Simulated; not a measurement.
Ca: computed property card

Ca:
```cif
data_Ca4
_chemical_formula_sum 'Ca4'
_space_group_name_H-M_alt 'Fm-3m'
_space_group_IT_number 225
_space_group_name_Hall '-F 4 2 3'
_cell_length_a 5.43487
_cell_length_b 5.43487
_cell_length_c 5.43487
_cell_angle_alpha 90.000
_cell_angle_beta 90.000
_cell_angle_gamma 90.000
loop_
_atom_site_label
_atom_site_type_symbol
_atom_site_symmetry_multiplicity
_atom_site_Wyckoff_symbol
_atom_site_fract_x
_atom_site_fract_y
_atom_site_fract_z
_atom_site_occupancy
Ca1 Ca 4 a 0.00000 0.00000 0.00000 1
```
(The calculation used a cell of 1 atom; values per cell refer to that cell.)

Space group Fm-3m (No. 225), fcc (Cu type); conventional cell a = 5.435 Å, b = 5.435 Å, c = 5.435 Å, α = 90.00°, β = 90.00°, γ = 90.00°.

Method: DFT-PBE+D3(BJ) with PAW potentials. Structure relaxed to zero pressure with the same functional. Other levels are named where they apply.

**Cell and energy**

```yaml
volume_per_atom: 40.13 Å³
density: 1.66 g/cm³
```

**Electronic structure**

```yaml
electronic_character: metallic (no gap)
Density of states at the Fermi level: 1.5 states/eV per atom (mean over ±0.08 eV)
```

**Mechanics**

```yaml
Bulk modulus (Birch–Murnaghan fit): 18.3 GPa
Pressure derivative B′: 3.0
```

Measured values beside these (the calculation is for a static lattice, so differences also hold thermal and zero-point effects unless the basis says static lattice):

| quantity | measured | PBE+D3(BJ) | basis and source |
|---|---|---|---|
| a (Å) | 5.553 | 5.435 | static lattice; 0 K; as given in Gábor I. Csonka, John P. Perdew, Adrienn Ruzsinszky et al., Physical Review B (2009), arXiv:0903.4037 |
| B₀ (GPa) | 18.6 | 18.3 | static lattice; 0 K; corrected for temperature and zero-point phonon effects; sources disagree; as given in H. Levämäki, M. P. J. Punkkinen, K. Kokko et al., Physical Review B (2014), arXiv:1402.3671 |

Symmetry was held in the PBE+D3(BJ) relaxation. The pairwise dispersion correction was not fitted to metals.

Potentials: the later of the program's two PAW sets.
